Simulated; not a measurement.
In plane-wave PAW r²SCAN+D4, TlCl in the CsCl type structure (Pm-3m) relaxes to a = 3.931 Å. Its formation energy from the elements is -1.15 eV/atom, with no fitted shifts.

It is gapped at this level: 2.67 eV (direct). The valence maximum lies at X and the conduction minimum at X (3 equivalent valleys). The screened hybrid HSE06 puts the gap at 3.05 eV. Gap from r²SCAN+D4 with spin–orbit coupling: 2.22 eV. Electrons at the band edge weigh 0.20, 0.33, 0.33 mₑ (principal values). The hole mass is 0.36, 0.66, 0.66 mₑ (principal values).

Perturbation theory gives ε∞ = 4.60. Born charges are Tl +1.95, Cl -1.95 e. The phonon dispersion is unstable, down to 19i cm⁻¹. Bader charges are Tl +0.75, Cl -0.75 e.

Measured, for comparison: ε∞ 4.76 [room temperature; 300 K; as given in arXiv:1907.03971] against 4.60; ΔH_f (eV/atom) -1.06 [room temperature; 298 K; as given in Amanda Wang, Ryan Kingsbury, Matthew McDermott et al., Scientific Reports (2021), doi:10.1038/s41598-021-94550-5] against -1.15. The calculation is for a static lattice.

The r²SCAN+D4 relaxation kept the symmetry of its start; phonons show weakly imaginary modes. The references are the lowest solids computed at this level, not always the standard phases (solids in place of the gases). Spin–orbit coupling is left out wherever it is not named.

Potentials: the later of the program's two PAW sets.
